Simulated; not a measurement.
With DFT-PBE+D3(BJ) with PAW potentials, Ge in the diamond structure (Fd-3m) relaxes to a = 5.700 Å. Ge has 4 nearest neighbours from 2.47 Å (tetrahedral).

Electronic character: no gap, with almost no states at the Fermi level (zero-gap or semimetallic).

Measured, for comparison: gap (eV) 0.79 [static lattice; as given in Anna Miglio, Véronique Brousseau-Couture, Emile Godbout et al., npj Computational Materials (2020), arXiv:2011.12765] against 0.00 (no spin–orbit coupling); a (Å) 5.644 [static lattice; 0 K; as given in Daniel Mejia-Rodriguez, S. B. Trickey, Physical review. B. (2018), arXiv:1807.09216] against 5.700. The calculation is for a static lattice.

The cell was relaxed with PBE+D3(BJ) under the symmetry of its start. Scalar-relativistic: spin–orbit coupling is off unless named, which matters more the heavier the elements.

Potentials: the earlier of the program's two PAW sets.
